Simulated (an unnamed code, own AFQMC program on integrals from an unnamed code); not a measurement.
**C₂H₂F₃O (doublet): quantum Monte Carlo beside coupled cluster as a free ligand, def2-SVP**

Aim: compute C₂H₂F₃O (doublet) with auxiliary-field quantum Monte Carlo on the same integrals as coupled cluster, and set the energies side by side.

Program: unnamed code, Gaussian basis, and an in-house AFQMC program on its integrals; all values are calculated. Level of theory: def2-SVP, frozen cores. These are calculated values, not measurements.

To be run: PBE (unrestricted); CCSD(T) on UHF; r2SCAN (unrestricted); PBE0 (unrestricted); B3LYP (unrestricted); wB97M-V (unrestricted); B2PLYP (unrestricted); Phaseless AFQMC, CISD trial on UHF; Phaseless AFQMC, single-determinant trial on UHF.

## Step 1: The system

The geometry is a PBE0/def2-SVP stationary point (not a proven minimum).

8 atoms, charge 0, spin multiplicity 2.

Atoms are counted from 1 here; the program's logs count them from 0.

Bond lengths: F1–C2 1.337 Å, C2–F3 1.331 Å, C2–F4 1.331 Å, C2–C5 1.522 Å, C5–O6 1.344 Å, C5–H7 1.113 Å, C5–H8 1.113 Å. Angles: F1–C2–F3 108.1°, F1–C2–F4 108.1°, F1–C2–C5 109.7°, F3–C2–F4 108.1°, F3–C2–C5 111.3°, F4–C2–C5 111.3°, C2–C5–O6 114.8°, C2–C5–H7 108.8°, C2–C5–H8 108.8°, O6–C5–H7 109.9°, O6–C5–H8 109.9°, H7–C5–H8 104.0°.

## Step 2: PBE (unrestricted)

Contents of in.yaml:

```yaml
crystal:
  periodic: [false, false, false]
  atoms:
    - {symbol: F, position_ang: [-1.499490, -1.141059, 2.168380]}
    - {symbol: C, position_ang: [-1.327045, -1.132862, 0.842280]}
    - {symbol: F, position_ang: [-2.483999, -0.798619, 0.276310]}
    - {symbol: F, position_ang: [-1.020576, -2.368989, 0.456841]}
    - {symbol: C, position_ang: [-0.225956, -0.149229, 0.473139]}
    - {symbol: O, position_ang: [0.034091, -0.061642, -0.842857]}
    - {symbol: H, position_ang: [-0.491443, 0.854495, 0.873887]}
    - {symbol: H, position_ang: [0.700919, -0.423495, 1.024719]}
basis:
  gaussian: {orbitals: def2-SVP}
magnetization: {spin_polarized: true, initial_magnetization: 1}
hamiltonian: {xc: {name: PBE}}
output: {orbitals: {seedname: orbitals}}
```

On the command line:

```bash
$ dft run in.yaml --threads 1 --pin off --events-out ev --progress --plain --max-ram 8192MiB --backend cpu
```

The program printed:

```text
Functional definition: PBE
  name "PBE"
  cite "Perdew, Burke & Ernzerhof, Phys. Rev. Lett. 77, 3865 (1996) doi:10.1103/PhysRevLett.77.3865"
  parent pbe
  parameter kappa = 0.804
  parameter beta = 0.06672455060314922
  exchange = pbe_x(kappa = kappa, mu = beta*pi^2/3)
  correlation = pbe_c(beta = beta)
1019 factors; their error is unknown
mean field evaluation 1: about -12276.0045 eV, gradient 3.3e1 eV
mean field evaluation 2: about -12270.2372 eV, gradient 5.2e1 eV
mean field evaluation 4: about -12280.4463 eV, gradient 6.6e0 eV
mean field evaluation 8: about -12280.6156 eV, gradient 1.2e-1 eV
mean field evaluation 16: about -12280.5491 eV, gradient 2.0e-3 eV
mean field evaluation 32: about -12280.4609 eV, gradient 4.0e-1 eV
mean field -12280.54913807 eV, -451.3018567688 hartree, gradient 1.2e-5 eV, S^2 0.752080; 3 other end points of the search recorded, 0 dependent functions left out
reference -12280.54915648 eV, -451.3018574453 hartree; 25, 24 occupied and 69, 70 virtual orbitals, 1019 factors
Total energy: -12280.54915648 eV, -451.3018574453 hartree
```

Run time: 6.5 s. Hardware: 1 thread of AMD EPYC 7R13 (Zen 3), shared host; peak memory 1.6 GiB.

From the report: ⟨S²⟩ of the determinant 0.752 (pure doublet: 0.75).

## Step 3: CCSD(T) on UHF

Changes to in.yaml since step 2:

```diff
@@ -14,3 +14,2 @@
 magnetization: {spin_polarized: true, initial_magnetization: 1}
-hamiltonian: {xc: {name: PBE}}
-output: {orbitals: {seedname: orbitals}}
+correlation: {method: ccsd_t, electrons: outside_noble_gas, hamiltonian_folder: ham}
```

On the command line:

```bash
$ dft run in.yaml --threads 1 --pin off --events-out ev --progress --plain --max-ram 24576MiB --backend cuda --devices 0, --max-vram 18GiB
```

The program printed:

```text
Functional definition: HF
  name "HF"
  cite "Fock, Z. Phys. 61, 126 (1930) doi:10.1007/BF01340294"
  parent pbe
  exchange = exact_x
  correlation = 0
914 factors; integrals over basis functions are off by at most 1.1e-3 eV
mean field evaluation 1: about -12230.1807 eV, gradient 3.4e1 eV
mean field evaluation 2: about -12230.3163 eV, gradient 3.4e1 eV
mean field evaluation 4: about -12236.1765 eV, gradient 4.4e0 eV
mean field evaluation 8: about -12236.5242 eV, gradient 6.7e-1 eV
mean field evaluation 16: about -12236.5351 eV, gradient 3.1e-6 eV
mean field evaluation 32: about -12236.5097 eV, gradient 2.2e0 eV
mean field evaluation 64: about -12236.5161 eV, gradient 1.9e-1 eV
mean field evaluation 96: about -12236.1997 eV, gradient 2.0e0 eV
mean field -12236.53505620 eV, -449.6843690940 hartree, gradient 2.2e-6 eV, S^2 0.757949; 5 other end points of the search recorded, 0 dependent functions left out
determinant -12236.53505620 eV, -449.6843690940 hartree, with singles and doubles -12263.37331277 eV, -450.6706568313 hartree
determinant -12236.26940019 eV, -449.6746064156 hartree, with singles and doubles -12263.09659200 eV, -450.6604875307 hartree
determinant -12236.53505620 eV, -449.6843690940 hartree, with singles and doubles -12263.37527459 eV, -450.6707289270 hartree
determinant -12236.26940019 eV, -449.6746064156 hartree, with singles and doubles -12263.09884665 eV, -450.6605703874 hartree
6 core orbitals not correlated: weight in the atoms' cores, before any rotation towards them, 1.000 or more for the frozen orbitals, at most 0.000 for the correlated occupied ones
reference -12236.53505620 eV, -449.6843690940 hartree; 19, 18 occupied and 69, 70 virtual orbitals, 914 factors
second order -25.87342204 eV of doubles, -0.00000000 eV of singles
cycle   1  -26.84021153 eV  change    6.9e-6 eV  update   1.9e-6
perturbative correction -0.56276885 eV, -0.0206813737 hartree
Total energy: -12263.93803658 eV, -450.6914100485 hartree
```

Wall time 14 s (1 × NVIDIA H100 80GB HBM3 with 1 thread of AMD EPYC 7R13 (Zen 3), shared host); peak host memory 1.6 GiB.

From the report: ⟨S²⟩ of the determinant 0.758 (pure doublet: 0.75); correlation -27.4030 eV; T1 0.014; largest double amplitude 0.02.

This run also writes the integrals to the folder ham.

## Step 4: r2SCAN (unrestricted)

Changes to in.yaml since step 3:

```diff
@@ -14,2 +14,2 @@
 magnetization: {spin_polarized: true, initial_magnetization: 1}
-correlation: {method: ccsd_t, electrons: outside_noble_gas, hamiltonian_folder: ham}
+hamiltonian: {xc: {name: r2SCAN}}
```

On the command line:

```bash
$ dft run in.yaml --threads 1 --pin off --events-out ev --progress --plain --max-ram 8192MiB --backend cpu
```

The program printed:

```text
Functional definition: r2SCAN
  name "r2SCAN"
  cite "Furness, Kaplan, Ning, Perdew & Sun, J. Phys. Chem. Lett. 11, 8208 (2020) doi:10.1021/acs.jpclett.0c02405"
  cite "Furness, Kaplan, Ning, Perdew & Sun, J. Phys. Chem. Lett. 11, 9248 (2020) doi:10.1021/acs.jpclett.0c03077"
  parent r2scan
  parameter k0 = 0.174
  parameter k1 = 0.065
  parameter a1 = 4.9479
  exchange = r2scan_x(k0 = k0, k1 = k1, a1 = a1)
  correlation = r2scan_c
1019 factors; their error is unknown
mean field evaluation 1: about -12284.0769 eV, gradient 3.0e1 eV
mean field evaluation 2: about -12282.0365 eV, gradient 4.0e1 eV
mean field evaluation 4: about -12287.3568 eV, gradient 2.0e0 eV
mean field evaluation 8: about -12287.3803 eV, gradient 9.6e-2 eV
mean field evaluation 16: about -12287.3135 eV, gradient 2.4e-3 eV
mean field evaluation 32: about -12287.2977 eV, gradient 1.7e0 eV
mean field -12287.31346068 eV, -451.5504410398 hartree, gradient 1.2e-5 eV, S^2 0.754188; 3 other end points of the search recorded, 0 dependent functions left out
reference -12287.31346611 eV, -451.5504412393 hartree; 25, 24 occupied and 69, 70 virtual orbitals, 1019 factors
Total energy: -12287.31346611 eV, -451.5504412393 hartree
```

It took 16 s on 1 thread of AMD EPYC 7R13 (Zen 3), shared host; peak memory 1.6 GiB.

From the report: ⟨S²⟩ of the determinant 0.754 (pure doublet: 0.75).

## Step 5: PBE0 (unrestricted)

Changes to in.yaml since step 4:

```diff
@@ -14,2 +14,3 @@
 magnetization: {spin_polarized: true, initial_magnetization: 1}
-hamiltonian: {xc: {name: r2SCAN}}
+hamiltonian: {xc: {name: PBE0}}
+output: {orbitals: {seedname: orbitals}}
```

The command is unchanged.

The program printed:

```text
Functional definition: PBE0
  name "PBE0"
  cite "Adamo & Barone, J. Chem. Phys. 110, 6158 (1999) doi:10.1063/1.478522"
  cite "Perdew, Burke & Ernzerhof, Phys. Rev. Lett. 77, 3865 (1996) doi:10.1103/PhysRevLett.77.3865"
  parent pbe
  parameter a = 0.25
  parameter kappa = 0.804
  parameter beta = 0.06672455060314922
  exchange = (1 - a)*pbe_x(kappa = kappa, mu = beta*pi^2/3) + a*exact_x
  correlation = pbe_c(beta = beta)
914 factors; integrals over basis functions are off by at most 1.1e-3 eV
mean field evaluation 1: about -12277.2737 eV, gradient 3.0e1 eV
mean field evaluation 2: about -12276.0547 eV, gradient 3.7e1 eV
mean field evaluation 4: about -12280.4337 eV, gradient 1.7e0 eV
mean field evaluation 8: about -12280.7129 eV, gradient 1.0e-1 eV
mean field evaluation 16: about -12280.7130 eV, gradient 6.7e-3 eV
mean field evaluation 32: about -12280.7130 eV, gradient 3.3e-6 eV
mean field -12280.71303752 eV, -451.3078799628 hartree, gradient 3.3e-6 eV, S^2 0.753367; 2 other end points of the search recorded, 0 dependent functions left out
reference -12280.71305172 eV, -451.3078804842 hartree; 25, 24 occupied and 69, 70 virtual orbitals, 914 factors
Total energy: -12280.71305172 eV, -451.3078804842 hartree
```

Wall time 9.5 s (1 thread of AMD EPYC 7R13 (Zen 3), shared host); peak memory 2.3 GiB.

From the report: ⟨S²⟩ of the determinant 0.753 (pure doublet: 0.75).

## Step 6: B3LYP (unrestricted)

Changes to in.yaml since step 5:

```diff
@@ -14,3 +14,2 @@
 magnetization: {spin_polarized: true, initial_magnetization: 1}
-hamiltonian: {xc: {name: PBE0}}
-output: {orbitals: {seedname: orbitals}}
+hamiltonian: {xc: {name: B3LYP}}
```

The command is unchanged.

The program printed:

```text
Functional definition: B3LYP
  name "B3LYP"
  cite "Stephens, Devlin, Chabalowski & Frisch, J. Phys. Chem. 98, 11623 (1994) doi:10.1021/j100096a001"
  cite "Becke, Phys. Rev. A 38, 3098 (1988) doi:10.1103/PhysRevA.38.3098"
  cite "Lee, Yang & Parr, Phys. Rev. B 37, 785 (1988) doi:10.1103/PhysRevB.37.785"
  cite "Vosko, Wilk & Nusair, Can. J. Phys. 58, 1200 (1980) doi:10.1139/p80-159"
  parameter a0 = 0.2
  parameter ax = 0.72
  parameter ac = 0.81
  exchange = (1 - a0 - ax)*slater_x + ax*b88_x + a0*exact_x
  correlation = (1 - ac)*vwn_rpa_c + ac*lyp_c
914 factors; integrals over basis functions are off by at most 1.1e-3 eV
mean field evaluation 1: about -12288.8642 eV, gradient 3.2e1 eV
mean field evaluation 2: about -12286.7452 eV, gradient 4.2e1 eV
mean field evaluation 4: about -12292.5349 eV, gradient 1.8e0 eV
mean field evaluation 8: about -12292.7611 eV, gradient 1.2e-1 eV
mean field evaluation 16: about -12292.7612 eV, gradient 5.6e-3 eV
mean field evaluation 32: about -12292.5615 eV, gradient 3.7e0 eV
mean field -12292.76123910 eV, -451.7506432042 hartree, gradient 6.9e-6 eV, S^2 0.753028; 2 other end points of the search recorded, 0 dependent functions left out
reference -12292.76139252 eV, -451.7506488421 hartree; 25, 24 occupied and 69, 70 virtual orbitals, 914 factors
Total energy: -12292.76139252 eV, -451.7506488421 hartree
```

It took 9 s on 1 thread of AMD EPYC 7R13 (Zen 3), shared host; peak memory 2.3 GiB.

From the report: ⟨S²⟩ of the determinant 0.753 (pure doublet: 0.75).

(Continued in part 2 of 2.)
